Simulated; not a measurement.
## Energy ranking of NbP2 structures

Computed with DFT PBE, scalar-relativistic, plane waves, PAW. All cells share a 420 eV cutoff and Γ-centred k meshes spaced at most 0.3 Å⁻¹ (0.19 for metals, 2π included).

These are static lattice energies at zero pressure. Only the structures computed here compete, so a lower one can exist. The k mesh leaves about 4 meV/atom of noise in metals. No run is spin-polarised.

```csv
#,started from,space group,atoms,V (Å³/atom),ΔE (meV/atom),gap on mesh (eV)
1,database cell,C2/m (No. 12),6,16.1,0,0.00
2,"ThSi2 type, changed",I4_1/amd (No. 141),6,16.1,445,0.00
3,"anatase type, changed",I4_1/amd (No. 141),6,15.8,451,0.00
4,"CaCl2 type, changed",P4_2/mnm (No. 136),6,20.8,606,0.00
5,fluorite type,Fm-3m (No. 225),3,18.3,685,0.00
6,a random cell,P4_2/nnm (No. 134),6,20.2,755,0.00
7,cubic Laves (C15) type,Fd-3m (No. 227),6,14.8,1051,0.00
```

The lowest structure: Space group C2/m (No. 12), monoclinic, a = 8.891 Å, b = 3.283 Å, c = 7.567 Å, β = 119.0°. Nb is coordinated by 8 P at 2.58–2.64 Å, 1 Nb at 2.99 Å and 2 Nb at 3.28 Å; around P on Wyckoff site i (2 atoms of the primitive cell) lie 5 Nb at 2.61–2.64 Å and 3 P at 2.79–2.90 Å (next P at 3.28 Å); P on Wyckoff site i (2 atoms of the primitive cell) is coordinated by 1 P at 2.22 Å, 3 Nb at 2.58 Å and 2 P at 2.81 Å (next P at 3.28 Å). Its energy against the elements is -0.73 eV/atom. The zero of energy is the lowest elemental structures computed at the same level; no fitted shifts are applied.

```
Nb P
1.0
     4.44543   -1.64168    0.00000
     4.44543    1.64168    0.00000
    -3.66478    0.00000    6.62026
Nb P
2 4
Direct
  0.84041 0.84041 0.79963
  0.15959 0.15959 0.20036
  0.59688 0.59688 0.89979
  0.40312 0.40312 0.10021
  0.13391 0.13391 0.52597
  0.86609 0.86609 0.47403
```

The second: Space group I4_1/amd (No. 141), tetragonal, a = 3.219 Å, c = 18.695 Å. Around Nb lie 8 P at 2.62 Å; P is coordinated by 3 P at 2.61 Å and 4 Nb at 2.62 Å.

Cost: 12 of the runs behind this took 4.8 s to 4 min of wall time each (median 80 s), on 1 to 4 threads of various Intel Xeon processors (where recorded). Launch command of the longest: `dft run input.yaml --threads 1 --pin off --max-ram 2560MiB --backend cpu --events-out ev --progress --plain --runs-dir out`. Some hosts were shared, and the program was a development build.
